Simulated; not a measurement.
# BSiH₃ (triplet): wB97M-V, B2PLYP, RPA-PBE over a scan of the distance B1–H4 along a hydrogen transfer, cc-pVDZ, part 3 of 3

Gaussian basis; cc-pVDZ, all electrons in the functionals, frozen cores in the correlation of double hybrids and RPA. The steps go on from the part before.

### 20 RPA-PBE, 1.110 Å

in.yaml

```yaml
crystal:
  periodic: [false, false, false]
  atoms:
    - {symbol: B, position_ang: [-1.984464, 0.000000, 0.000000]}
    - {symbol: H, position_ang: [-2.581198, 1.033571, 0.000000]}
    - {symbol: H, position_ang: [-2.581198, -1.033571, 0.000000]}
    - {symbol: H, position_ang: [-0.874464, 0.000000, 0.000000]}
    - {symbol: Si, position_ang: [0.980536, 0.000000, 0.000000]}
basis:
  gaussian: {orbitals: cc-pVDZ}
magnetization: {spin_polarized: true, initial_magnetization: 2}
hamiltonian: {xc: {name: PBE}}
correlation: {method: rpa, electrons: outside_noble_gas}
```

The run is started by

```
dft run in.yaml --threads 1 --pin off --events-out ev --progress --plain --max-ram 2393MiB
```

The program printed (excerpt; [...] marks lines left out):

```text
Functional definition: PBE
  name "PBE"
  cite "Perdew, Burke & Ernzerhof, Phys. Rev. Lett. 77, 3865 (1996) doi:10.1103/PhysRevLett.77.3865"
  parent pbe
[...]
445 factors; integrals over basis functions are off by at most 1.2e-3 eV
[...]
mean field -8592.52007975 eV, -315.7692887117 hartree, gradient 2.2e-6 eV, S^2 2.005167; 10 other end points of the search recorded, 0 dependent functions left out
6 core orbitals not correlated: weight in the atoms' cores, before any rotation towards them, 1.000 or more for the frozen orbitals, at most 0.000 for the correlated occupied ones
reference -8577.01932091 eV, -315.1996463308 hartree; 6, 4 occupied and 35, 37 virtual orbitals, 445 factors
Total energy: -8586.06527968 eV, -315.5320791841 hartree
```

Run time: 2.6 s. Hardware: 1 thread of AMD EPYC 9R45, shared host.

From the report: ⟨S²⟩ of the determinant 2.005 (pure triplet: 2.00).

### 21 RPA-PBE, 1.194 Å

in.yaml

```yaml
crystal:
  periodic: [false, false, false]
  atoms:
    - {symbol: B, position_ang: [-1.986471, 0.000000, 0.000000]}
    - {symbol: H, position_ang: [-2.583204, 1.033571, 0.000000]}
    - {symbol: H, position_ang: [-2.583204, -1.033571, 0.000000]}
    - {symbol: H, position_ang: [-0.793006, 0.000000, 0.000000]}
    - {symbol: Si, position_ang: [0.978529, 0.000000, 0.000000]}
basis:
  gaussian: {orbitals: cc-pVDZ}
magnetization: {spin_polarized: true, initial_magnetization: 2}
hamiltonian: {xc: {name: PBE}}
correlation: {method: rpa, electrons: outside_noble_gas}
```

Launched as before.

The program printed (excerpt; [...] marks lines left out):

```text
Functional definition: PBE
  name "PBE"
  cite "Perdew, Burke & Ernzerhof, Phys. Rev. Lett. 77, 3865 (1996) doi:10.1103/PhysRevLett.77.3865"
  parent pbe
[...]
446 factors; integrals over basis functions are off by at most 1.2e-3 eV
[...]
mean field -8592.70707922 eV, -315.7761608152 hartree, gradient 3.7e-6 eV, S^2 2.005402; 8 other end points of the search recorded, 0 dependent functions left out
6 core orbitals not correlated: weight in the atoms' cores, before any rotation towards them, 1.000 or more for the frozen orbitals, at most 0.000 for the correlated occupied ones
reference -8577.04829892 eV, -315.2007112531 hartree; 6, 4 occupied and 35, 37 virtual orbitals, 446 factors
Total energy: -8586.22318266 eV, -315.5378820118 hartree
```

It took 2.8 s on 1 thread of AMD EPYC 9R45, shared host.

From the report: ⟨S²⟩ of the determinant 2.005 (pure triplet: 2.00).

### 22 RPA-PBE, 1.241 Å

in.yaml

```yaml
crystal:
  periodic: [false, false, false]
  atoms:
    - {symbol: B, position_ang: [-1.987614, 0.000000, 0.000000]}
    - {symbol: H, position_ang: [-2.584347, 1.033571, 0.000000]}
    - {symbol: H, position_ang: [-2.584347, -1.033571, 0.000000]}
    - {symbol: H, position_ang: [-0.746614, 0.000000, 0.000000]}
    - {symbol: Si, position_ang: [0.977386, 0.000000, 0.000000]}
basis:
  gaussian: {orbitals: cc-pVDZ}
magnetization: {spin_polarized: true, initial_magnetization: 2}
hamiltonian: {xc: {name: PBE}}
correlation: {method: rpa, electrons: outside_noble_gas}
```

The command is unchanged.

The program printed (excerpt; [...] marks lines left out):

```text
Functional definition: PBE
  name "PBE"
  cite "Perdew, Burke & Ernzerhof, Phys. Rev. Lett. 77, 3865 (1996) doi:10.1103/PhysRevLett.77.3865"
  parent pbe
[...]
446 factors; integrals over basis functions are off by at most 1.2e-3 eV
[...]
mean field -8592.72553309 eV, -315.7768389824 hartree, gradient 8.8e-6 eV, S^2 2.005523; 8 other end points of the search recorded, 0 dependent functions left out
6 core orbitals not correlated: weight in the atoms' cores, before any rotation towards them, 1.000 or more for the frozen orbitals, at most 0.000 for the correlated occupied ones
reference -8576.97530121 eV, -315.1980286369 hartree; 6, 4 occupied and 35, 37 virtual orbitals, 446 factors
Total energy: -8586.22573515 eV, -315.5379758140 hartree
```

Run time: 2.6 s. Hardware: 1 thread of AMD EPYC 9R45, shared host.

From the report: ⟨S²⟩ of the determinant 2.006 (pure triplet: 2.00).

From 1.194 Å: -0.003 eV.

### 23 RPA-PBE, 1.288 Å

in.yaml

```yaml
crystal:
  periodic: [false, false, false]
  atoms:
    - {symbol: B, position_ang: [-1.988744, 0.000000, 0.000000]}
    - {symbol: H, position_ang: [-2.585477, 1.033571, 0.000000]}
    - {symbol: H, position_ang: [-2.585477, -1.033571, 0.000000]}
    - {symbol: H, position_ang: [-0.700744, 0.000000, 0.000000]}
    - {symbol: Si, position_ang: [0.976256, 0.000000, 0.000000]}
basis:
  gaussian: {orbitals: cc-pVDZ}
magnetization: {spin_polarized: true, initial_magnetization: 2}
hamiltonian: {xc: {name: PBE}}
correlation: {method: rpa, electrons: outside_noble_gas}
```

The command is unchanged.

The program printed (excerpt; [...] marks lines left out):

```text
Functional definition: PBE
  name "PBE"
  cite "Perdew, Burke & Ernzerhof, Phys. Rev. Lett. 77, 3865 (1996) doi:10.1103/PhysRevLett.77.3865"
  parent pbe
[...]
446 factors; integrals over basis functions are off by at most 1.2e-3 eV
[...]
mean field -8592.69347133 eV, -315.7756607345 hartree, gradient 9.9e-7 eV, S^2 2.005633; 8 other end points of the search recorded, 0 dependent functions left out
6 core orbitals not correlated: weight in the atoms' cores, before any rotation towards them, 1.000 or more for the frozen orbitals, at most 0.000 for the correlated occupied ones
reference -8576.85384920 eV, -315.1935653576 hartree; 6, 4 occupied and 35, 37 virtual orbitals, 446 factors
Total energy: -8586.17898067 eV, -315.5362576186 hartree
```

Run time: 2.7 s. Hardware: 1 thread of AMD EPYC 9R45, shared host.

From the report: ⟨S²⟩ of the determinant 2.006 (pure triplet: 2.00).

From 1.194 Å: +0.044 eV.

### 24 RPA-PBE, 1.336 Å

in.yaml

```yaml
crystal:
  periodic: [false, false, false]
  atoms:
    - {symbol: B, position_ang: [-1.989898, 0.000000, 0.000000]}
    - {symbol: H, position_ang: [-2.586632, 1.033571, 0.000000]}
    - {symbol: H, position_ang: [-2.586632, -1.033571, 0.000000]}
    - {symbol: H, position_ang: [-0.653898, 0.000000, 0.000000]}
    - {symbol: Si, position_ang: [0.975102, 0.000000, 0.000000]}
basis:
  gaussian: {orbitals: cc-pVDZ}
magnetization: {spin_polarized: true, initial_magnetization: 2}
hamiltonian: {xc: {name: PBE}}
correlation: {method: rpa, electrons: outside_noble_gas}
```

Same command.

The program printed (excerpt; [...] marks lines left out):

```text
Functional definition: PBE
  name "PBE"
  cite "Perdew, Burke & Ernzerhof, Phys. Rev. Lett. 77, 3865 (1996) doi:10.1103/PhysRevLett.77.3865"
  parent pbe
[...]
446 factors; integrals over basis functions are off by at most 1.2e-3 eV
[...]
mean field -8592.61574790 eV, -315.7728044513 hartree, gradient 1.4e-6 eV, S^2 2.005736; 9 other end points of the search recorded, 0 dependent functions left out
6 core orbitals not correlated: weight in the atoms' cores, before any rotation towards them, 1.000 or more for the frozen orbitals, at most 0.000 for the correlated occupied ones
reference -8576.68750737 eV, -315.1874524084 hartree; 6, 4 occupied and 35, 37 virtual orbitals, 446 factors
Total energy: -8586.08767953 eV, -315.5329023635 hartree
```

It took 2.6 s on 1 thread of AMD EPYC 9R45, shared host.

From the report: ⟨S²⟩ of the determinant 2.006 (pure triplet: 2.00).

From 1.194 Å: +0.136 eV.

### 25 RPA-PBE, 1.383 Å

in.yaml

```yaml
crystal:
  periodic: [false, false, false]
  atoms:
    - {symbol: B, position_ang: [-1.991028, 0.000000, 0.000000]}
    - {symbol: H, position_ang: [-2.587762, 1.033571, 0.000000]}
    - {symbol: H, position_ang: [-2.587762, -1.033571, 0.000000]}
    - {symbol: H, position_ang: [-0.608028, 0.000000, 0.000000]}
    - {symbol: Si, position_ang: [0.973972, 0.000000, 0.000000]}
basis:
  gaussian: {orbitals: cc-pVDZ}
magnetization: {spin_polarized: true, initial_magnetization: 2}
hamiltonian: {xc: {name: PBE}}
correlation: {method: rpa, electrons: outside_noble_gas}
```

Same command.

The program printed (excerpt; [...] marks lines left out):

```text
Functional definition: PBE
  name "PBE"
  cite "Perdew, Burke & Ernzerhof, Phys. Rev. Lett. 77, 3865 (1996) doi:10.1103/PhysRevLett.77.3865"
  parent pbe
[...]
446 factors; integrals over basis functions are off by at most 1.2e-3 eV
[...]
mean field -8592.49949004 eV, -315.7685320537 hartree, gradient 9.9e-7 eV, S^2 2.005829; 9 other end points of the search recorded, 0 dependent functions left out
6 core orbitals not correlated: weight in the atoms' cores, before any rotation towards them, 1.000 or more for the frozen orbitals, at most 0.000 for the correlated occupied ones
reference -8576.48851362 eV, -315.1801395230 hartree; 6, 4 occupied and 35, 37 virtual orbitals, 446 factors
Total energy: -8585.95981010 eV, -315.5282032487 hartree
```

Run time: 2.5 s. Hardware: 1 thread of AMD EPYC 9R45, shared host.

From the report: ⟨S²⟩ of the determinant 2.006 (pure triplet: 2.00).

From 1.194 Å: +0.263 eV.

### 26 RPA-PBE, 1.430 Å

in.yaml

```yaml
crystal:
  periodic: [false, false, false]
  atoms:
    - {symbol: B, position_ang: [-1.992158, 0.000000, 0.000000]}
    - {symbol: H, position_ang: [-2.588892, 1.033571, 0.000000]}
    - {symbol: H, position_ang: [-2.588892, -1.033571, 0.000000]}
    - {symbol: H, position_ang: [-0.562158, 0.000000, 0.000000]}
    - {symbol: Si, position_ang: [0.972842, 0.000000, 0.000000]}
basis:
  gaussian: {orbitals: cc-pVDZ}
magnetization: {spin_polarized: true, initial_magnetization: 2}
hamiltonian: {xc: {name: PBE}}
correlation: {method: rpa, electrons: outside_noble_gas}
```

Same command.

The program printed (excerpt; [...] marks lines left out):

```text
Functional definition: PBE
  name "PBE"
  cite "Perdew, Burke & Ernzerhof, Phys. Rev. Lett. 77, 3865 (1996) doi:10.1103/PhysRevLett.77.3865"
  parent pbe
[...]
446 factors; integrals over basis functions are off by at most 1.3e-3 eV
[...]
mean field -8592.34496637 eV, -315.7628534136 hartree, gradient 4.8e-6 eV, S^2 2.005914; 8 other end points of the search recorded, 0 dependent functions left out
6 core orbitals not correlated: weight in the atoms' cores, before any rotation towards them, 1.000 or more for the frozen orbitals, at most 0.000 for the correlated occupied ones
reference -8576.25641462 eV, -315.1716100420 hartree; 6, 4 occupied and 35, 37 virtual orbitals, 446 factors
Total energy: -8585.79555211 eV, -315.5221668787 hartree
```

Wall time 3 s (1 thread of AMD EPYC 9R45, shared host).

From the report: ⟨S²⟩ of the determinant 2.006 (pure triplet: 2.00).

From 1.194 Å: +0.428 eV.

### 27 RPA-PBE, 1.478 Å

in.yaml

```yaml
crystal:
  periodic: [false, false, false]
  atoms:
    - {symbol: B, position_ang: [-1.993313, 0.000000, 0.000000]}
    - {symbol: H, position_ang: [-2.590046, 1.033571, 0.000000]}
    - {symbol: H, position_ang: [-2.590046, -1.033571, 0.000000]}
    - {symbol: H, position_ang: [-0.515313, 0.000000, 0.000000]}
    - {symbol: Si, position_ang: [0.971687, 0.000000, 0.000000]}
basis:
  gaussian: {orbitals: cc-pVDZ}
magnetization: {spin_polarized: true, initial_magnetization: 2}
hamiltonian: {xc: {name: PBE}}
correlation: {method: rpa, electrons: outside_noble_gas}
```

Same command.

The program printed (excerpt; [...] marks lines left out):

```text
Functional definition: PBE
  name "PBE"
  cite "Perdew, Burke & Ernzerhof, Phys. Rev. Lett. 77, 3865 (1996) doi:10.1103/PhysRevLett.77.3865"
  parent pbe
[...]
447 factors; integrals over basis functions are off by at most 1.0e-3 eV
[...]
mean field -8592.14679376 eV, -315.7555707044 hartree, gradient 2.9e-6 eV, S^2 2.005997; 8 other end points of the search recorded, 0 dependent functions left out
6 core orbitals not correlated: weight in the atoms' cores, before any rotation towards them, 1.000 or more for the frozen orbitals, at most 0.000 for the correlated occupied ones
reference -8575.98526130 eV, -315.1616453413 hartree; 6, 4 occupied and 35, 37 virtual orbitals, 447 factors
Total energy: -8585.58953722 eV, -315.5145959714 hartree
```

Run time: 2.7 s. Hardware: 1 thread of AMD EPYC 9R45, shared host.

From the report: ⟨S²⟩ of the determinant 2.006 (pure triplet: 2.00).

From 1.194 Å: +0.634 eV.

### 28 RPA-PBE, 1.525 Å

in.yaml

```yaml
crystal:
  periodic: [false, false, false]
  atoms:
    - {symbol: B, position_ang: [-1.994443, 0.000000, 0.000000]}
    - {symbol: H, position_ang: [-2.591176, 1.033571, 0.000000]}
    - {symbol: H, position_ang: [-2.591176, -1.033571, 0.000000]}
    - {symbol: H, position_ang: [-0.469443, 0.000000, 0.000000]}
    - {symbol: Si, position_ang: [0.970557, 0.000000, 0.000000]}
basis:
  gaussian: {orbitals: cc-pVDZ}
magnetization: {spin_polarized: true, initial_magnetization: 2}
hamiltonian: {xc: {name: PBE}}
correlation: {method: rpa, electrons: outside_noble_gas}
```

Same command.

The program printed (excerpt; [...] marks lines left out):

```text
Functional definition: PBE
  name "PBE"
  cite "Perdew, Burke & Ernzerhof, Phys. Rev. Lett. 77, 3865 (1996) doi:10.1103/PhysRevLett.77.3865"
  parent pbe
[...]
447 factors; integrals over basis functions are off by at most 1.2e-3 eV
[...]
mean field -8591.91011170 eV, -315.7468727990 hartree, gradient 4.1e-6 eV, S^2 2.006075; 8 other end points of the search recorded, 0 dependent functions left out
6 core orbitals not correlated: weight in the atoms' cores, before any rotation towards them, 1.000 or more for the frozen orbitals, at most 0.000 for the correlated occupied ones
reference -8575.68377817 eV, -315.1505660407 hartree; 6, 4 occupied and 35, 37 virtual orbitals, 447 factors
Total energy: -8585.34731378 eV, -315.5056944239 hartree
```

Run time: 2.7 s. Hardware: 1 thread of AMD EPYC 9R45, shared host.

From the report: ⟨S²⟩ of the determinant 2.006 (pure triplet: 2.00).

From 1.194 Å: +0.876 eV.

### 29 The comparison

The yardstick is UCCSDT(Q), where the cluster series has nearly closed. It comes from earlier runs at the same points. Energies in eV, counted from 1.194 Å; blanks weren't run or aren't comparable.

```
    level  1.110 Å  1.194 Å  1.241 Å  1.288 Å  1.336 Å  1.383 Å  1.430 Å  1.478 Å  1.525 Å
UCCSDT(Q)    0.125    0.000    0.019    0.088    0.203    0.354    0.541    0.769    1.030
  wB97M-V    0.109    0.000    0.028    0.106    0.230    0.390    0.587    0.825    1.096
   B2PLYP    0.120    0.000    0.020    0.090    0.205    0.355    0.540    0.766    1.024
  RPA-PBE    0.158    0.000   -0.003    0.044    0.136    0.263    0.428    0.634    0.876
```

Largest miss and mean time a point (UCCSDT(Q) took 15 s a point; shared hosts):

```
  level  largest miss (eV)    where  time a point
wB97M-V             +0.066  1.525 Å         2.6 s
 B2PLYP             -0.006  1.525 Å        0.86 s
RPA-PBE             -0.154  1.525 Å         2.7 s
```

### 30 What came out

What follows sums up all 3 parts.

| quantity | value |
| --- | --- |
| span of the UCCSDT(Q) curve | 1.030 eV |
| largest miss, wB97M-V | +0.066 eV (1.525 Å) |
| largest miss, B2PLYP | -0.006 eV (1.525 Å) |
| largest miss, RPA-PBE | -0.154 eV (1.525 Å) |

In words: Of the functionals, B2PLYP keep the smallest largest miss at the points compared (at most 0.006 eV) and RPA-PBE strays most (0.154 eV, at 1.525 Å). Functionals and the yardstick converge differently with the basis, so part of each miss in cc-pVDZ is the basis.
